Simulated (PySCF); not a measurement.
# M06-2X/STO-3G run of AlH2F (SMILES [H][Al]([H])[F])

What is the vertical singlet–triplet gap of AlH2F at M06-2X/STO-3G? The job is set up through a Python script.

The results are computed with PySCF 2.14.0.

21 further runs of the same task are left out: 3 that didn't finish, 18 set aside as unsound or not needed.

### Step 1. The structure to begin with

AlH2F has 4 atoms, charge 0, and is taken as a singlet. As SMILES, `[H][Al]([H])[F]`. Geometry: a GFN2-xTB relaxation, a rough one for these elements and not checked as a minimum.

Bond lengths: Al1–F4 1.642 Å, Al1–H2 1.528 Å, Al1–H3 1.528 Å. Angles: H2–Al1–F4 119.2°, H3–Al1–F4 119.2°, H2–Al1–H3 121.7°.

### Step 2. The energy at M06-2X/STO-3G

calc.py

```python
from pyscf import gto, dft

system = gto.M(
    atom=[
    ('Al', (0.019600, 0.032680, 0.000940)),
    ('H', (1.546910, -0.017870, 0.014080)),
    ('H', (-0.738990, 1.358820, -0.019420)),
    ('F', (-0.827520, -1.373630, 0.004400)),
],
    basis='sto-3g',
    max_memory=1860,
    verbose=4,
    charge=0,
)

mf = dft.RKS(system, xc='m06-2x')
mf.grids.level = 5
mf.conv_tol = 1e-10
mf.kernel()
if not mf.converged:
    mf = mf.newton().run(mf.mo_coeff, mf.mo_occ)

e_tot = mf.e_tot
print(f'total energy: {e_tot:.8f} hartree')
```

Run with:

```sh
$ OMP_NUM_THREADS=1 python calc.py
```

Output:

```text
PySCF version 2.14.0

[INPUT] num. atoms = 4
[INPUT] num. electrons = 24
[INPUT] charge = 0
[INPUT] spin (= nelec alpha-beta = 2S) = 0
[INPUT] symmetry False subgroup None
[INPUT] Mole.unit = angstrom
[INPUT] Symbol           X                Y                Z      unit          X                Y                Z       unit  Magmom
[INPUT]  1 Al     0.019600000000   0.032680000000   0.000940000000 AA    0.037038632041   0.061756249751   0.001776342557 Bohr   0.0
[INPUT]  2 H      1.546910000000  -0.017870000000   0.014080000000 AA    2.923236239351  -0.033769405846   0.026607343834 Bohr   0.0
[INPUT]  3 H     -0.738990000000   1.358820000000  -0.019420000000 AA   -1.396488708792   2.567797652581  -0.036698481339 Bohr   0.0
[INPUT]  4 F     -0.827520000000  -1.373630000000   0.004400000000 AA   -1.563786162600  -2.595784496486   0.008314794948 Bohr   0.0

nuclear repulsion = 50.3982135964249
number of shells = 10
number of NR pGTOs = 48
number of NR cGTOs = 16
basis = sto-3g
ecp = {}

******** <class 'pyscf.dft.rks.RKS'> ********
method = RKS
initial guess = minao
damping factor = 0
level_shift factor = 0
DIIS = <class 'pyscf.scf.diis.CDIIS'>
diis_start_cycle = 1
diis_space = 8
diis_damp = 0
SCF conv_tol = 1e-10
SCF conv_tol_grad = None
SCF max_cycles = 50
direct_scf = True
direct_scf_tol = 1e-13
XC library pyscf.dft.libxc version 7.0.0
    S. Lehtola, C. Steigemann, M. J.T. Oliveira, and M. A.L. Marques.,  SoftwareX 7, 1–5 (2018)
XC functionals = m06-2x
    Y. Zhao and D. G. Truhlar.,  Theor. Chem. Acc. 120, 215 (2008)
    Y. Zhao and D. G. Truhlar.,  Theor. Chem. Acc. 120, 215 (2008)
radial grids:
    Treutler-Ahlrichs [JCP 102, 346 (1995); DOI:10.1063/1.469408] (M4) radial grids

becke partition: Becke, JCP 88, 2547 (1988); DOI:10.1063/1.454033
pruning grids: <function nwchem_prune>
grids dens level: 5
symmetrized grids: False
atomic radii adjust function: <function treutler_atomic_radii_adjust>
small_rho_cutoff = 0
Set gradient conv threshold to 1e-05
Initial guess from minao.
tot grids = 134008
init E= -338.737158334992
  HOMO = -0.338366514739169  LUMO = 0.0983945515899226  gap/eV = 11.88487
cycle= 1 E= -339.041677527739  delta_E= -0.305  |g|= 0.376  |ddm|=    2
  HOMO = -0.0777454773326361  LUMO = 0.187764014065061  gap/eV = 7.22488
cycle= 2 E= -339.048679791584  delta_E= -0.007  |g|= 0.452  |ddm|= 1.35
  HOMO = -0.225161322186379  LUMO = 0.206957807123248  gap/eV = 11.75856
cycle= 3 E= -339.119401679201  delta_E= -0.0707  |g|= 0.0172  |ddm|= 0.623
  HOMO = -0.22943212260909  LUMO = 0.22027491889317  gap/eV = 12.23715
cycle= 4 E= -339.119637232622  delta_E= -0.000236  |g|= 0.00533  |ddm|= 0.0503
  HOMO = -0.230073327611108  LUMO = 0.218152677262119  gap/eV = 12.19685
cycle= 5 E= -339.119654173302  delta_E= -1.69e-05  |g|= 0.00142  |ddm|= 0.0126
  HOMO = -0.229442206046394  LUMO = 0.217569357188125  gap/eV = 12.16380
cycle= 6 E= -339.119655497113  delta_E= -1.32e-06  |g|= 0.000196  |ddm|= 0.00371
  HOMO = -0.229453477485545  LUMO = 0.2176030332215  gap/eV = 12.16503
cycle= 7 E= -339.119655543487  delta_E= -4.64e-08  |g|= 7.65e-06  |ddm|= 0.000878
  HOMO = -0.229453337193634  LUMO = 0.217599552497062  gap/eV = 12.16493
cycle= 8 E= -339.119655543535  delta_E= -4.76e-11  |g|= 2.28e-06  |ddm|= 2.26e-05
  HOMO = -0.22945171105723  LUMO = 0.217598809438633  gap/eV = 12.16486
Extra cycle  E= -339.119655543537  delta_E= -2.33e-12  |g|= 1.2e-06  |ddm|= 6.16e-06
converged SCF energy = -339.119655543537
total energy: -339.11965554 hartree
```

It took 2.5 s on 1 thread of Intel Xeon Platinum 8488C (Sapphire Rapids), shared host; peak memory 0.19 GiB.

### Step 3. The triplet

job.py

```python
from pyscf import gto, dft

molecule = gto.M(
    atom='''
Al   0.019600   0.032680   0.000940
H    1.546910  -0.017870   0.014080
H   -0.738990   1.358820  -0.019420
F   -0.827520  -1.373630   0.004400
''',
    verbose=4,
    charge=0,
    max_memory=1860,
    basis='sto-3g',
    spin=2,
)

calc0 = dft.UKS(molecule, xc='m06-2x')
calc0.grids.level = 5
calc0.conv_tol = 1e-10
calc0.kernel()
if not calc0.converged:
    calc0 = calc0.newton().run(calc0.mo_coeff, calc0.mo_occ)

energy = calc0.e_tot
print('E = %.10f Eh' % energy)
```

Run with:

```sh
$ OMP_NUM_THREADS=1 python job.py
```

Output:

```text
PySCF version 2.14.0

[INPUT] num. atoms = 4
[INPUT] num. electrons = 24
[INPUT] charge = 0
[INPUT] spin (= nelec alpha-beta = 2S) = 2
[INPUT] symmetry False subgroup None
[INPUT] Mole.unit = angstrom
[INPUT] Symbol           X                Y                Z      unit          X                Y                Z       unit  Magmom
[INPUT]  1 Al     0.019600000000   0.032680000000   0.000940000000 AA    0.037038632041   0.061756249751   0.001776342557 Bohr   0.0
[INPUT]  2 H      1.546910000000  -0.017870000000   0.014080000000 AA    2.923236239351  -0.033769405846   0.026607343834 Bohr   0.0
[INPUT]  3 H     -0.738990000000   1.358820000000  -0.019420000000 AA   -1.396488708792   2.567797652581  -0.036698481339 Bohr   0.0
[INPUT]  4 F     -0.827520000000  -1.373630000000   0.004400000000 AA   -1.563786162600  -2.595784496486   0.008314794948 Bohr   0.0

[... 42 lines left out ...]
[... the frontier-level lines of each cycle are left out ...]
[... 5 lines left out ...]
[... 5 lines left out ...]
[... 5 lines left out ...]
[... 5 lines left out ...]
[... 5 lines left out ...]
[... 5 lines left out ...]
[... 5 lines left out ...]
[... 5 lines left out ...]

cycle= 9 E= -338.832324690695  delta_E= -1.93e-07  |g|= 4.85e-05  |ddm|= 0.00117


cycle= 10 E= -338.832324693427  delta_E= -2.73e-09  |g|= 5.57e-06  |ddm|= 0.000177


cycle= 11 E= -338.832324693482  delta_E= -5.55e-11  |g|= 9.47e-07  |ddm|= 2.85e-05


Extra cycle  E= -338.832324693486  delta_E= -3.75e-12  |g|= 5.92e-07  |ddm|= 6.98e-06
converged SCF energy = -338.832324693486  <S^2> = 2.0024488  2S+1 = 3.0016321
E = -338.8323246935 Eh
```

Run time: 4.8 s. Hardware: 1 thread of Intel Xeon Platinum 8488C (Sapphire Rapids), shared host; peak memory 0.2 GiB.

### Step 4. Results

Level: M06-2X/STO-3G.

| quantity | value |
| --- | --- |
| singlet: total energy | -339.11966 Eh |
| singlet: dipole moment | 0.25 D |
| singlet: HOMO energy | -6.24 eV |
| singlet: LUMO energy | 5.92 eV |
| singlet: HOMO–LUMO gap | 12.16 eV |
| triplet: total energy | -338.83232 Eh |
| triplet: dipole moment | 0.72 D |
| triplet: ⟨S²⟩ | 2.002 |
| vertical energy of the triplet above the singlet | 7.819 eV |

At this shape the triplet lies 7.82 eV (180 kcal/mol) above the singlet. In a minimal basis such a difference can be off by several eV, whatever the method.
